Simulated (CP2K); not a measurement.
**C4H6 (SMILES C#CCC) at BLYP-D3(BJ)/DZVP-MOLOPT-SR-GTH (core potential)**

Aim: the vertical ionisation energy of C4H6 at BLYP-D3(BJ)/DZVP-MOLOPT-SR-GTH (core potential), from 2 runs. 

The calculation is run with CP2K 2026.2.

**Measured values to compare with.**

From NIST CCCBDB, for the gas: dipole moment 0.78 D.

How close the calculation comes is told below.

### 1 Starting point

C4H6: 10 atoms, total charge 0, spin state singlet. As SMILES, `C#CCC`. The coordinates come from a PBE0-D4/def2-TZVP relaxation.

Bond lengths: C1–C2 1.201 Å, C2–C3 1.453 Å, C3–C4 1.526 Å, C1–H5 1.064 Å, C3–H6 1.095 Å, C3–H7 1.095 Å, C4–H8 1.092 Å, C4–H9 1.091 Å, C4–H10 1.091 Å. Some angles: C1–C2–C3 178.8°, C2–C3–C4 112.8°, C2–C1–H5 179.7°, C2–C3–H6 108.8°, C2–C3–H7 108.8°, C4–C3–H6 110.0°, C4–C3–H7 110.0°, C3–C4–H8 110.4°, C3–C4–H9 110.8°, C3–C4–H10 110.8°.

### 2 A single-point energy at BLYP-D3(BJ)/DZVP-MOLOPT-SR-GTH (core potential)

File job.inp:

```
&GLOBAL
  PROJECT_NAME job
  RUN_TYPE ENERGY
  PRINT_LEVEL MEDIUM
&END

&FORCE_EVAL
  METHOD QS
  &DFT
    BASIS_SET_FILE_NAME BASIS_MOLOPT
    POTENTIAL_FILE_NAME GTH_POTENTIALS
    &QS
      METHOD GPW
      EPS_DEFAULT 1.0E-10
    &END
    &MGRID
      CUTOFF 400
      REL_CUTOFF 50
      NGRIDS 4
    &END
    &POISSON
      PERIODIC NONE
      POISSON_SOLVER MULTIPOLE
    &END
    &SCF
      SCF_GUESS ATOMIC
      EPS_SCF 1.0E-06
      MAX_SCF 30
      &OT
        MINIMIZER CG
        PRECONDITIONER FULL_ALL
      &END
      &OUTER_SCF
        EPS_SCF 1.0E-06
        MAX_SCF 5
      &END
    &END
    &XC
      &XC_FUNCTIONAL BLYP
      &END
      &VDW_POTENTIAL
        POTENTIAL_TYPE PAIR_POTENTIAL
        &PAIR_POTENTIAL
          TYPE DFTD3(BJ)
          PARAMETER_FILE_NAME dftd3.dat
          REFERENCE_FUNCTIONAL BLYP
          R_CUTOFF 15
        &END
      &END
    &END
    &PRINT
      &MOMENTS
        PERIODIC F
        REFERENCE COM
        MAX_MOMENT 1
      &END
      &MO_CUBES
        NLUMO 1
        NHOMO -1
        WRITE_CUBE F
      &END
      &HIRSHFELD OFF
      &END
    &END
  &END
  &SUBSYS
    &CELL
      ABC 9.7 11.1 10.5
      PERIODIC NONE
    &END
    &COORD
      C      4.073545     6.888665     4.050675
      C      4.725895     6.097825     4.675535
      C      5.489705     5.128775     5.443625
      C      4.607315     4.218595     6.293705
      H      3.500535     7.591865     3.494525
      H      6.092405     4.527745     4.754695
      H      6.199465     5.664415     6.082715
      H      5.220125     3.508135     6.852055
      H      4.020995     4.801865     7.005475
      H      3.912965     3.656665     5.667045
    &END
    &KIND C
      BASIS_SET DZVP-MOLOPT-SR-GTH-q4
      POTENTIAL GTH-BLYP-q4
    &END
    &KIND H
      BASIS_SET DZVP-MOLOPT-SR-GTH-q1
      POTENTIAL GTH-BLYP-q1
    &END
  &END
&END
```

Run with:

```sh
OMP_NUM_THREADS=1 cp2k.psmp -i job.inp > job.out 2>&1
```

The program printed:

```text
CP2K| version string:                                       CP2K version 2026.2
[...]
 GLOBAL| Method name                                                        CP2K
[...]
 GLOBAL| Run type                                                         ENERGY
[...]
 DFT| Spin restricted Kohn-Sham (RKS) calculation                            RKS
 DFT| Multiplicity                                                             1
[...]
 DFT| Charge                                                                   0
[...]
 FUNCTIONAL| BECKE88:
 FUNCTIONAL| LYP:
[...]
 QS| Method:                                                                 GPW
[...]
 QS| Density cutoff [a.u.]:                                                200.0
[...]
 QS| Relative density cutoff [a.u.]:                                        25.0
[...]
                             - Atoms:                                         10
[...]
                             - Spherical basis functions:                     82
[...]
 Number of electrons:                                                         22
[...]
     1 OT CG       0.15E+00    0.9     0.19432702       -23.1544194834 -2.32E+01
[...]
    25 OT CG       0.11E+00    0.9     0.00000090       -26.1658731397 -1.04E-10
  *** SCF run converged in    25 steps ***
[...]
  Overlap energy of the core charge distribution:               0.00001675828530
  Self energy of the core charge distribution:                -61.86679998416575
  Core Hamiltonian energy:                                     19.80724113146199
  Hartree energy:                                              24.89630281819922
  Exchange-correlation energy:                                 -8.99005364848856
  Dispersion energy:                                           -0.01258021500315
  Total energy:                                               -26.16587313971096
[...]
                     Mulliken Population Analysis
 #  Atom  Element  Kind  Atomic population                           Net charge
       1     C        1          4.027303                             -0.027303
       2     C        1          3.947945                              0.052055
       3     C        1          4.196058                             -0.196058
       4     C        1          4.215759                             -0.215759
       5     H        2          0.991692                              0.008308
       6     H        2          0.919829                              0.080171
       7     H        2          0.919773                              0.080227
       8     H        2          0.927291                              0.072709
       9     H        2          0.927146                              0.072854
      10     H        2          0.927203                              0.072797
 # Total charge                             22.000000                  0.000000
[...]
 HOMO - LUMO gap [eV] :    6.856435
 ENERGY| Total FORCE_EVAL ( QS ) energy [hartree]            -26.165873139710957
[...]
```

Wall time 35 s (1 thread of Arm Neoverse V2, shared host); peak memory 0.87 GiB.

### 3 The doublet cation

File run.inp:

```
&GLOBAL
  PROJECT run
  RUN_TYPE ENERGY
  PRINT_LEVEL MEDIUM
&END
&FORCE_EVAL
  METHOD QUICKSTEP
  &DFT
    BASIS_SET_FILE_NAME BASIS_MOLOPT
    POTENTIAL_FILE_NAME GTH_POTENTIALS
    CHARGE 1
    MULTIPLICITY 2
    UKS T
    # Quickstep
    &QS
      METHOD GPW
      EPS_DEFAULT 1.0E-10
    &END
    # plane-wave cutoff in Ry
    &MGRID
      CUTOFF 400
      REL_CUTOFF 50
      NGRIDS 4
    &END
    &POISSON
      PERIODIC NONE
      POISSON_SOLVER MULTIPOLE
    &END
    # SCF settings
    &SCF
      SCF_GUESS ATOMIC
      EPS_SCF 1.0E-06
      MAX_SCF 50
      &OT
        MINIMIZER DIIS
        PRECONDITIONER FULL_ALL
      &END
      &OUTER_SCF
        EPS_SCF 1.0E-06
        MAX_SCF 8
      &END
    &END
    &XC
      &XC_FUNCTIONAL BLYP
      &END
      &VDW_POTENTIAL
        POTENTIAL_TYPE PAIR_POTENTIAL
        &PAIR_POTENTIAL
          TYPE DFTD3(BJ)
          PARAMETER_FILE_NAME dftd3.dat
          REFERENCE_FUNCTIONAL BLYP
          R_CUTOFF 15
        &END
      &END
    &END
    &PRINT
      &MOMENTS
        PERIODIC F
        REFERENCE COM
        MAX_MOMENT 1
      &END
      &MO_CUBES
        NLUMO 3
        NHOMO -1
        WRITE_CUBE F
      &END
      &HIRSHFELD OFF
      &END
    &END
  &END
  &SUBSYS
    &CELL
      ABC 9.7 11.1 10.5
      PERIODIC NONE
    &END
    &COORD
      C      4.073545     6.888665     4.050675
      C      4.725895     6.097825     4.675535
      C      5.489705     5.128775     5.443625
      C      4.607315     4.218595     6.293705
      H      3.500535     7.591865     3.494525
      H      6.092405     4.527745     4.754695
      H      6.199465     5.664415     6.082715
      H      5.220125     3.508135     6.852055
      H      4.020995     4.801865     7.005475
      H      3.912965     3.656665     5.667045
    &END
    &KIND C
      BASIS_SET DZVP-MOLOPT-SR-GTH-q4
      POTENTIAL GTH-BLYP-q4
    &END
    &KIND H
      BASIS_SET DZVP-MOLOPT-SR-GTH-q1
      POTENTIAL GTH-BLYP-q1
    &END
  &END
&END
```

Run with:

```sh
OMP_NUM_THREADS=1 cp2k.psmp -i run.inp -o run.out
```

The program printed, cut to the lines that bear on the results:

```text
CP2K| version string:                                       CP2K version 2026.2
[...]
 GLOBAL| Method name                                                        CP2K
[...]
 GLOBAL| Run type                                                         ENERGY
[...]
 DFT| Spin unrestricted (spin-polarized) Kohn-Sham calculation               UKS
 DFT| Multiplicity                                                             2
[...]
 DFT| Charge                                                                   1
[...]
 FUNCTIONAL| BECKE88:
 FUNCTIONAL| LYP:
[...]
 QS| Method:                                                                 GPW
[...]
 QS| Density cutoff [a.u.]:                                                200.0
[...]
 QS| Relative density cutoff [a.u.]:                                        25.0
[...]
                             - Atoms:                                         10
[...]
                             - Spherical basis functions:                     82
[...]
 Number of electrons:                                                         11
[...]
     1 OT DIIS     0.15E+00    1.6     0.10495305       -23.1380371138 -2.31E+01
[...]
    35 OT DIIS     0.15E+00    1.9     0.00000087       -25.8113500818 -2.70E-09
  *** SCF run converged in    35 steps ***
[...]
  Overlap energy of the core charge distribution:               0.00001675828530
  Self energy of the core charge distribution:                -61.86679998416575
  Core Hamiltonian energy:                                     19.45039074264515
  Hartree energy:                                              25.27209744706278
  Exchange-correlation energy:                                 -8.65447483064016
  Dispersion energy:                                           -0.01258021500315
  Total energy:                                               -25.81135008181583
[...]
                     Mulliken Population Analysis
 #  Atom  Element  Kind  Atomic population (alpha,beta) Net charge  Spin moment
       1     C        1         2.111003     1.618790     0.270207     0.492213
       2     C        1         1.996655     1.714240     0.289105     0.282415
       3     C        1         2.064082     2.017810    -0.081892     0.046271
[...]
 HOMO - LUMO gap [eV] :    0.500413
 ENERGY| Total FORCE_EVAL ( QS ) energy [hartree]            -25.811350081815831
[...]
```

Wall time 4.1 min (1 thread of Arm Neoverse V2, shared host); peak memory 1.1 GiB.

### 4 What came out

At BLYP-D3(BJ)/DZVP-MOLOPT-SR-GTH (core potential):

| quantity | value |
| --- | --- |
| singlet C4H6: total energy | -26.16587 Eh |
| singlet C4H6: dipole moment | 0.78 D |
| singlet C4H6: HOMO energy | -5.99 eV |
| singlet C4H6: LUMO energy | 0.87 eV |
| singlet C4H6: HOMO–LUMO gap | 6.86 eV |
| singlet C4H6: dispersion energy | -33.03 kJ/mol |
| doublet cation: total energy | -25.81135 Eh |
| doublet cation: HOMO energy (highest over α and β) | -13.64 eV |
| doublet cation: LUMO energy (lowest over α and β) | -13.14 eV |
| doublet cation: dispersion energy | -33.03 kJ/mol |
| doublet cation: ⟨S²⟩ | 0.752 |
| vertical ionisation energy (to the doublet cation) | 9.647 eV |

What this shows: The vertical ionisation energy comes to 9.65 eV (931 kJ/mol). The negative HOMO energy of the first species, 5.99 eV, lies 3.66 eV below that difference. At BLYP-D3(BJ)/DZVP-MOLOPT-SR-GTH: The measured dipole moment is 0.78 D (NIST CCCBDB); the computed value is within 0.01 D.
